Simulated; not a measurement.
# CH3Al (quintet): from Hartree-Fock to the top rungs, cc-pVDZ

Aim: climb from Hartree-Fock through coupled cluster and multireference methods for CH3Al (quintet) at one geometry and basis, and see what each rung misses.

The runs use an electronic-structure code, Gaussian basis; cc-pVDZ, core rule «outside noble gas», up to 6 orbitals frozen.

Plan: UHF; CCSD(T) on ROHF; CCSD(T) on UHF; BCCD(T) on ROHF; CISD as a restricted active space (open shells left free, so some higher excitations enter); CCSDT(Q) on ROHF; CCSDT(Q) on UHF; CASSCF and MRCISD+Q, 10 electrons in 11 orbitals; CASSCF and NEVPT2, 10 electrons in 11 orbitals.

31 further runs of the same task are left out: 2 for a known fault of the program, 17 that didn't finish, 12 set aside as unsound or not needed. Runs told in other sessions of the task aren't counted.

### Step 1. What is computed

The geometry is a PBE0/def2-TZVP stationary point (not a proven minimum) of the parent state, kept for this charge and spin.

5 atoms, charge 0, spin multiplicity 5.

Atoms are counted from 1 here; the program's logs count them from 0.

Bond lengths: Al1–C2 1.889 Å, Al1–H3 1.584 Å, Al1–H4 1.584 Å, C2–H5 1.082 Å. Angles: C2–Al1–H3 119.2°, C2–Al1–H4 119.2°, H3–Al1–H4 121.5°, Al1–C2–H5 180.0°.

In the tables R marks a restricted open-shell determinant and U an unrestricted one; 'valence' is the active space of 10 electrons in 11 orbitals; energies count from the table's Hartree-Fock row.

### Step 2. UHF

in.yaml reads:

```yaml
crystal:
  periodic: [false, false, false]
  atoms:
    - {symbol: Al, position_ang: [0.000000, 0.000000, 0.574312]}
    - {symbol: C, position_ang: [0.000000, 0.000000, -1.315163]}
    - {symbol: H, position_ang: [0.000000, 1.382040, 1.347560]}
    - {symbol: H, position_ang: [0.000000, -1.382040, 1.347560]}
    - {symbol: H, position_ang: [0.000000, 0.000000, -2.397288]}
basis:
  gaussian: {orbitals: cc-pVDZ}
magnetization: {spin_polarized: true, initial_magnetization: 4}
hamiltonian: {xc: hf}
output: {orbitals: {seedname: orbitals}}
```

Command:

```sh
> dft run in.yaml --threads 1 --pin off --events-out ev --progress --plain --max-ram 2393MiB
```

The program printed:

```text
Functional definition: HF
  name "HF"
  cite "Fock, Z. Phys. 61, 126 (1930) doi:10.1007/BF01340294"
  parent pbe
  exchange = exact_x
  correlation = 0
443 factors; integrals over basis functions are off by at most 9.2e-4 eV
mean field evaluation 1: about -7650.9094 eV, gradient 1.2e1 eV
mean field evaluation 2: about -7650.9132 eV, gradient 1.2e1 eV
mean field evaluation 4: about -7652.2469 eV, gradient 1.5e0 eV
mean field evaluation 8: about -7652.2831 eV, gradient 1.3e-3 eV
mean field evaluation 16: about -7652.4281 eV, gradient 2.5e-1 eV
mean field evaluation 32: about -7652.0016 eV, gradient 1.7e0 eV
mean field evaluation 64: about -7651.8693 eV, gradient 2.7e0 eV
mean field evaluation 96: about -7636.6599 eV, gradient 5.7e0 eV
mean field -7652.43049645 eV, -281.2216337409 hartree, gradient 1.0e-5 eV, S^2 6.029503; 6 other end points of the search recorded, 0 dependent functions left out
reference -7652.43049645 eV, -281.2216337409 hartree; 13, 9 occupied and 34, 38 virtual orbitals, 443 factors
Total energy: -7652.43049645 eV, -281.2216337409 hartree
```

Wall time 1.3 s (1 thread of Intel Xeon Platinum 8259CL at 2.50GHz, shared host).

From the report: ⟨S²⟩ of the determinant 6.030 (pure quintet: 6.00).

### Step 3. CCSD(T) on ROHF

Edit in.yaml of step 2 so:

```diff
@@ -10,4 +10,4 @@
   gaussian: {orbitals: cc-pVDZ}
-magnetization: {spin_polarized: true, initial_magnetization: 4}
-hamiltonian: {xc: hf}
-output: {orbitals: {seedname: orbitals}}
+magnetization: {spin_polarized: false, initial_magnetization: 4}
+correlation: {method: ccsd_t, electrons: outside_noble_gas}
+output: {forces: true}
```

Launched as before.

The program printed, shortened:

```text
Functional definition: HF
  name "HF"
  cite "Fock, Z. Phys. 61, 126 (1930) doi:10.1007/BF01340294"
  parent pbe
[...]
443 factors; integrals over basis functions are off by at most 9.2e-4 eV
[...]
mean field -7652.18832881 eV, -281.2127342441 hartree, gradient 2.5e-6 eV, S^2 6.000000; 13 other end points of the search recorded, 0 dependent functions left out
[...]
determinant -7652.18832881 eV, -281.2127342441 hartree, with singles and doubles -7657.26319253 eV, -281.3992320462 hartree
determinant -7651.84105720 eV, -281.1999722478 hartree, with singles and doubles -7657.36649161 eV, -281.4030282172 hartree
determinant -7651.30825273 eV, -281.1803920450 hartree, with singles and doubles -7656.64940460 eV, -281.3766757556 hartree
determinant -7651.23132797 eV, -281.1775651120 hartree, with singles and doubles -7656.80115468 eV, -281.3822524684 hartree
[...]
reference -7651.84105720 eV, -281.1999722478 hartree; 7, 3 occupied and 34, 38 virtual orbitals, 443 factors
second order -4.26960313 eV of doubles, -0.22286567 eV of singles
cycle   1  -5.09585439 eV  change   -9.0e-1 eV  update   7.8e-2
[...]
cycle  15  -5.52626611 eV  change   -1.7e-7 eV  update   1.8e-7
perturbative correction -0.14326154 eV, -0.0052647644 hartree
WARN: these amplitudes may be one of several solutions (largest doubles amplitude 0.12, level shift 2.06 eV)
[...]
Total energy: -7657.51058485 eV, -281.4083235460 hartree
Atom 0 at     0.000000     0.000000     0.574312 Å, force     0.000000     0.000000    -1.101149 eV/Å
Atom 1 at     0.000000     0.000000    -1.315163 Å, force    -0.000000    -0.000000    -0.883354 eV/Å
Atom 2 at     0.000000     1.382040     1.347560 Å, force     0.000000     0.710914     1.236525 eV/Å
Atom 3 at     0.000000    -1.382040     1.347560 Å, force     0.000000    -0.710914     1.236525 eV/Å
Atom 4 at     0.000000     0.000000    -2.397288 Å, force     0.000000     0.000000    -0.488546 eV/Å
Dipole moment:    -0.000000    -0.000000     0.177218 e Å
```

Run time: 12 s. Hardware: 1 thread of Intel Xeon Platinum 8259CL at 2.50GHz, shared host.

From the report: correlation -5.6695 eV; T1 0.024; largest double amplitude 0.12. The report flags that the cluster equations may have other roots.

### Step 4. CCSD(T) on UHF

Edit in.yaml of step 3 so:

```diff
@@ -10,3 +10,3 @@
   gaussian: {orbitals: cc-pVDZ}
-magnetization: {spin_polarized: false, initial_magnetization: 4}
+magnetization: {spin_polarized: true, initial_magnetization: 4}
 correlation: {method: ccsd_t, electrons: outside_noble_gas}
```

Launched as before.

The program printed, shortened:

```text
Functional definition: HF
  name "HF"
  cite "Fock, Z. Phys. 61, 126 (1930) doi:10.1007/BF01340294"
  parent pbe
[...]
443 factors; integrals over basis functions are off by at most 9.2e-4 eV
[...]
mean field -7652.43049645 eV, -281.2216337409 hartree, gradient 2.5e-6 eV, S^2 6.029503; 15 other end points of the search recorded, 0 dependent functions left out
determinant -7652.43049645 eV, -281.2216337409 hartree, with singles and doubles -7657.25600048 eV, -281.3989677430 hartree
determinant -7652.28311768 eV, -281.2162176710 hartree, with singles and doubles -7657.37888883 eV, -281.4034838065 hartree
determinant -7651.51227543 eV, -281.1878897409 hartree, with singles and doubles -7656.66431857 eV, -281.3772238340 hartree
determinant -7650.62907129 eV, -281.1554325871 hartree, with singles and doubles -7655.64853361 eV, -281.3398944250 hartree
[...]
reference -7652.28311768 eV, -281.2162176710 hartree; 7, 3 occupied and 34, 38 virtual orbitals, 443 factors
second order -3.99108011 eV of doubles, -0.00000000 eV of singles
cycle   1  -4.70119584 eV  change   -7.2e-1 eV  update   7.6e-2
[...]
cycle  13  -5.09615382 eV  change    1.4e-6 eV  update   8.6e-7
perturbative correction -0.13390126 eV, -0.0049207805 hartree
WARN: these amplitudes may be one of several solutions (largest doubles amplitude 0.12, level shift 0.06 eV)
[...]
Total energy: -7657.51317276 eV, -281.4084186501 hartree
Atom 0 at     0.000000     0.000000     0.574312 Å, force     0.000000    -0.000000    -1.099991 eV/Å
Atom 1 at     0.000000     0.000000    -1.315163 Å, force     0.000000     0.000000    -0.883716 eV/Å
Atom 2 at     0.000000     1.382040     1.347560 Å, force    -0.000000     0.711952     1.235513 eV/Å
Atom 3 at     0.000000    -1.382040     1.347560 Å, force     0.000000    -0.711952     1.235513 eV/Å
Atom 4 at     0.000000     0.000000    -2.397288 Å, force     0.000000    -0.000000    -0.487320 eV/Å
Dipole moment:    -0.000000     0.000000     0.177214 e Å
```

It took 10 s on 1 thread of Intel Xeon Platinum 8259CL at 2.50GHz, shared host.

From the report: ⟨S²⟩ of the determinant 6.067 (pure quintet: 6.00); correlation -5.2301 eV; T1 0.022; largest double amplitude 0.12. The report flags that the cluster equations may have other roots.

### Step 5. BCCD(T) on ROHF

Edit in.yaml of step 4 so:

```diff
@@ -10,4 +10,3 @@
   gaussian: {orbitals: cc-pVDZ}
-magnetization: {spin_polarized: true, initial_magnetization: 4}
-correlation: {method: ccsd_t, electrons: outside_noble_gas}
-output: {forces: true}
+magnetization: {spin_polarized: false, initial_magnetization: 4}
+correlation: {method: bccd_t, electrons: outside_noble_gas}
```

Launched as before.

The program printed, shortened:

```text
Functional definition: HF
  name "HF"
  cite "Fock, Z. Phys. 61, 126 (1930) doi:10.1007/BF01340294"
  parent pbe
[...]
443 factors; integrals over basis functions are off by at most 9.2e-4 eV
[...]
mean field -7652.18832881 eV, -281.2127342441 hartree, gradient 2.5e-6 eV, S^2 6.000000; 13 other end points of the search recorded, 0 dependent functions left out
[...]
determinant -7652.18832881 eV, -281.2127342441 hartree, with singles and doubles -7657.26319253 eV, -281.3992320462 hartree
determinant -7651.84105720 eV, -281.1999722478 hartree, with singles and doubles -7657.36649161 eV, -281.4030282172 hartree
determinant -7651.30825273 eV, -281.1803920450 hartree, with singles and doubles -7656.64940460 eV, -281.3766757556 hartree
determinant -7651.23132797 eV, -281.1775651120 hartree, with singles and doubles -7656.80115468 eV, -281.3822524684 hartree
[...]
determinant -7649.62743183 eV, -281.1186230160 hartree, with singles and doubles -7654.82750383 eV, -281.3097221373 hartree
determinant -7652.18832881 eV, -281.2127342441 hartree, with singles and doubles -7657.32386705 eV, -281.4014617935 hartree
determinant -7651.84105720 eV, -281.1999722478 hartree, with singles and doubles -7657.36732786 eV, -281.4030589488 hartree
[...]
6 core orbitals not correlated: weight in the atoms' cores, before any rotation towards them, 1.000 or more for the frozen orbitals, at most 0.000 for the correlated occupied ones
reference -7651.84105720 eV, -281.1999722478 hartree; 7, 3 occupied and 34, 38 virtual orbitals, 443 factors
second order -4.26960313 eV of doubles, -0.22286567 eV of singles
cycle   1  -5.53290610 eV  change   -6.6e-3 eV  update   4.1e-3
[...]
cycle   9  -5.52834146 eV  change   -9.7e-7 eV  update   1.7e-6
perturbative correction -0.14120994 eV, -0.0051893695 hartree
WARN: these amplitudes may be one of several solutions (largest doubles amplitude 0.12, level shift 2.06 eV)
Total energy: -7657.51060860 eV, -281.4083244188 hartree
```

Run time: 10 s. Hardware: 1 thread of Intel Xeon Platinum 8259CL at 2.50GHz, shared host.

From the report: correlation -5.6696 eV; largest double amplitude 0.12. The report flags that the cluster equations may have other roots.

### Step 6. CISD as a restricted active space (open shells left free, so some higher excitations enter)

Edit in.yaml of step 5 so:

```diff
@@ -11,2 +11,2 @@
 magnetization: {spin_polarized: false, initial_magnetization: 4}
-correlation: {method: bccd_t, electrons: outside_noble_gas}
+correlation: {active_space: {ras: {orbitals: [3, 4, 34], electrons: 10, max_holes: 2, max_particles: 2}, fixed_orbitals: true}}
```

Launched as before.

The program printed:

```text
Functional definition: HF
  name "HF"
  cite "Fock, Z. Phys. 61, 126 (1930) doi:10.1007/BF01340294"
  parent pbe
  exchange = exact_x
  correlation = 0
443 factors; integrals over basis functions are off by at most 9.2e-4 eV
mean field evaluation 1: about -7650.7988 eV, gradient 1.3e1 eV
mean field evaluation 2: about -7650.8022 eV, gradient 1.3e1 eV
mean field evaluation 4: about -7651.8339 eV, gradient 1.3e0 eV
mean field evaluation 8: about -7651.8411 eV, gradient 2.3e-4 eV
mean field evaluation 16: about -7652.1880 eV, gradient 1.3e-1 eV
mean field evaluation 32: about -7651.3080 eV, gradient 1.5e-1 eV
mean field evaluation 64: about -7652.1622 eV, gradient 5.7e-1 eV
mean field -7652.18832881 eV, -281.2127342441 hartree, gradient 2.5e-6 eV, S^2 6.000000; 9 other end points of the search recorded, 0 dependent functions left out
reference -7652.18832881 eV, -281.2127342441 hartree; 13, 9 occupied and 34, 38 virtual orbitals, 443 factors
state -7656.94529182 eV, -281.3875494104 hartree
Total energy: -7656.94529182 eV, -281.3875494104 hartree
```

It took 9 s on 1 thread of Intel Xeon Platinum 8259CL at 2.50GHz, shared host.

From the report: 142,623 determinants.

(Part 1 of 2 ends here.)
